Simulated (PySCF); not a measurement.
# LiH: bond curves at several levels of theory

What are the lowest state that PBE0 finds, the bond length, vibrational wavenumber and bond energy of LiH, and how much do these hang on the method?

Program: PySCF 2.14.0. Level of theory: Li def2-TZVPP, H def2-TZVPP, no relativity. These are calculated values, not measurements.

**1. The job**

The job is set up so:

| Item | Value |
| --- | --- |
| atoms | Li, H |
| charge | 0 |
| basis | Li def2-TZVPP, H def2-TZVPP |
| Hamiltonian | no relativity |
| basis functions | 33 |
| electrons treated | 4 |
| masses in u | 7.0160, 1.0078 |
| levels | PBE0, PBE, r²SCAN, B97-3, MN15, PW91, r²SCANh, LC-ωPBE, HF, MP2, SCS-MP2, CCSD, CCSD(T) |
| grid | 80 radial by 434 angular points |
| occupations | held fixed by the projection of orbital angular momentum |
| dissociation limit | Li + H, each in its ground configuration |
| starting distance in angstrom | 1.605 |
| values of 2S to try | 0, 2 |

Run with:

```bash
OMP_NUM_THREADS=1 python dia.py task.json out
```

Further steps of the session: First curve: PBE0; Excited determinants; PBE; r²SCAN; B97-3; MN15; PW91; r²SCANh (hybrid meta-GGA); LC-ωPBE (range-separated hybrid); RHF; Correlated methods on the Hartree–Fock reference.

Before running it: what results should come out? Wanted: for each run, Re; ωe; De; μ.

The runs gave:

Lowest PBE0 solution found, without spin–orbit coupling: ¹Σ⁺ (singlet), closed shell. The other levels ran on it alone.

```csv
level,Re (Å),ωe (cm⁻¹),De (eV),μ (D)
RHF,1.607,1429,1.46,-6.06
RHF-MP2,1.593,1439,2.18,n/a
RHF-SCS-MP2,1.593,1437,2.32,n/a
RHF-CCSD,1.597,1413,2.41,n/a
RHF-CCSD(T),1.597,1413,2.41,n/a
PBE,1.607,1378,2.30,-5.62
PW91,1.605,1379,2.34,-5.60
r²SCAN,1.605,1398,2.38,-5.88
r²SCANh,1.603,1407,2.38,-5.90
PBE0,1.599,1408,2.26,-5.78
B97-3,1.592,1432,2.44,-5.82
MN15,1.592,1423,2.75,-5.79
LC-ωPBE,1.594,1430,2.32,-5.91
measured,1.5957,1405.65,n/a,n/a
```

De is counted to Li + H in their ground configurations. A positive dipole means Li(−)H(+).

Measured values: Huber and Herzberg, Constants of Diatomic Molecules, 1979.

Differences from the measured constants:

| level | Re (mÅ) | ωe (%) |
| --- | --- | --- |
| RHF | +11 | +1.7 |
| RHF-MP2 | -3 | +2.3 |
| RHF-SCS-MP2 | -3 | +2.3 |
| RHF-CCSD | +1 | +0.6 |
| RHF-CCSD(T) | +1 | +0.5 |
| PBE | +11 | -2.0 |
| PW91 | +9 | -1.9 |
| r²SCAN | +9 | -0.5 |
| r²SCANh | +7 | +0.1 |
| PBE0 | +4 | +0.1 |
| B97-3 | -4 | +1.9 |
| MN15 | -3 | +1.3 |
| LC-ωPBE | -1 | +1.7 |

What this shows: Judged by the measured constants: best bond length RHF-CCSD and RHF-CCSD(T) and LC-ωPBE (1 mÅ off), worst RHF and PBE (+11 mÅ); best wavenumber r²SCANh and PBE0 (+0.1 %), worst RHF-MP2 and RHF-SCS-MP2 (+2.3 %). Among the levels with a De in the table, it runs from 1.46 eV (RHF) to 2.75 eV (MN15).

**Sources of the measured values.**

From Huber and Herzberg, Constants of Diatomic Molecules, 1979, for the gas: bond length Re 1.5957 Å; harmonic wavenumber ωe 1405.65 cm⁻¹.
